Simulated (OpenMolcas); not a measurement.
# C3H4 (propyne) at HF/cc-pVTZ

We compute the energy of C3H4 (propyne). 

Program for the calculation: OpenMolcas 26.06.

8 further runs of the same task are left out: 8 set aside as unsound or not needed.

### Step 1. The system as given

The species is C3H4 (7 atoms), meant as a singlet with charge 0. As SMILES, `C#CC`. Geometry: relaxed at PBE0-D4/def2-TZVP.

Bond lengths: C1–C2 1.200 Å, C2–C3 1.449 Å, C1–H4 1.064 Å, C3–H5 1.093 Å, C3–H6 1.093 Å, C3–H7 1.093 Å. Angles: C1–C2–C3 180.0°, C2–C1–H4 180.0°, C2–C3–H5 110.9°, C2–C3–H6 110.9°, C2–C3–H7 110.9°, H5–C3–H6 108.0°, H5–C3–H7 108.0°, H6–C3–H7 108.0°.

### Step 2. A single-point energy at HF/cc-pVTZ

Input file input.xyz:

```xyz
7

C     -1.347190    -0.669570    -0.791960
C     -0.396330    -0.196990    -0.233110
C      0.752130     0.373790     0.442180
H     -2.190260    -1.088470    -1.287720
H      1.261230     1.096880    -0.199350
H      0.449670     0.887820     1.357540
H      1.470770    -0.403460     0.712420
```

Input file job.input:

```
* C3H4 Hartree-Fock
&gateway
baslib=$CurrDir
coord=input.xyz
basis=cc-pVTZ
group=NoSym
&seward
&scf
thresholds=1e-07 0.0001 0.0001 0.001
prorbitals=0
```

The basis set cc-pVTZ is read from a file made from the Basis Set Exchange's data (not shown).

Started as:

```bash
export MOLCAS_MEM=1860
pymolcas job.input > job.log
```

What values should one expect? Wanted: total energy; dipole moment; HOMO energy; LUMO energy; HOMO–LUMO gap.

Computed results:

At HF/cc-pVTZ:

```
     quantity          value
 total energy  -115.90833 Eh
dipole moment         0.76 D
  HOMO energy      -10.45 eV
  LUMO energy        3.89 eV
HOMO–LUMO gap       14.34 eV
```

What this shows: Experiment gives 0.78 D for the dipole moment (NIST CCCBDB), so the computed value is 0.02 D (2.1 %) too low.

**Sources of the measured values.**

NIST CCCBDB quotes, for the gas: dipole moment 0.78 D.

Timing: the OpenMolcas run behind this (7 atoms in its input) took 27 s (wall time) on one thread of Arm Neoverse V1. The host was shared, so the time is rough.
